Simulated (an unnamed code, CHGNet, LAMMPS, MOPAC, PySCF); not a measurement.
## Ladder of methods for the lattice parameter a of rock-salt MgO

Reference value: 4.189 Å (measured, static lattice: zero-point anharmonic expansion removed; as tabulated in Mejia-Rodriguez and Trickey (2018), arXiv:1807.09216).

**Question.** What do ionic model pedone2006, MNDO semi-empirical Hartree-Fock (MOPAC), CHGNet-r²SCAN, PBE, PBE0, Hartree–Fock, MP2, CCSD, CCSD(T) give, and how far is each from the reference?

**Answer.** 
| level (code) | value (Å) | error (%) |
|---|---|---|
| ionic model pedone2006 (rigid ions, LAMMPS) | 4.240 | +1.22 |
| MNDO semi-empirical Hartree-Fock (MOPAC) | 4.626 | +10.4 |
| CHGNet-r²SCAN | 4.203 | +0.33 |
| PBE (PySCF) | 4.257 ± 0.02 | +1.62 |
| PBE0 (PySCF) | 4.204 ± 0.02 | +0.36 |
| Hartree–Fock (unnamed code) | 4.185 ± 4e-5 | -0.10 |
| MP2 (PySCF) | 4.247 ± 0.02 | +1.38 |
| CCSD (PySCF) | 4.226 ± 0.02 | +0.88 |
| CCSD(T) (PySCF) | 4.236 ± 0.02 | +1.12 |

Once the reference is moved by up to 0.12 % (a margin picked here for doubts on the reference and the settings) and values within 0.10 % count as equal, the nearest can be Hartree–Fock (-0.10 %), CHGNet-r²SCAN (+0.33 %) or PBE0 (+0.36 %). Among them MNDO semi-empirical Hartree-Fock (MOPAC) (+10.4 %) misses by most. Within 2 %: ionic model pedone2006, CHGNet-r²SCAN, PBE, PBE0, Hartree–Fock, MP2, CCSD, CCSD(T).

A ± on a computed value is a rough bar: for Hartree–Fock the step from a 6×6×6 to an 8×8×8 k mesh alone, for the PySCF rows a floor set from checks against published values. MP2, CCSD and CCSD(T) were run with the Mg 2s and 2p shells left out of the correlation. The bars don't cover this, so these rows' errors aren't those of the methods alone. MNDO semi-empirical Hartree-Fock (MOPAC): the cell moved over 20 % in volume from its start. MNDO semi-empirical Hartree-Fock (MOPAC): the method was fitted mainly to molecules. MNDO semi-empirical Hartree-Fock (MOPAC): the run uses a supercell at the zone centre in place of a k mesh.

Empirical potentials (ionic model pedone2006) are fitted to chosen data: where that held the value shown, agreement is built in, and what lay outside the fit can be far off. Machine-learned potentials (CHGNet-r²SCAN) are trained on DFT data: a solid inside that data is no test of them.

Differences are worked out from the printed values.

The unnamed code is a quantum-chemistry and plane-wave program.
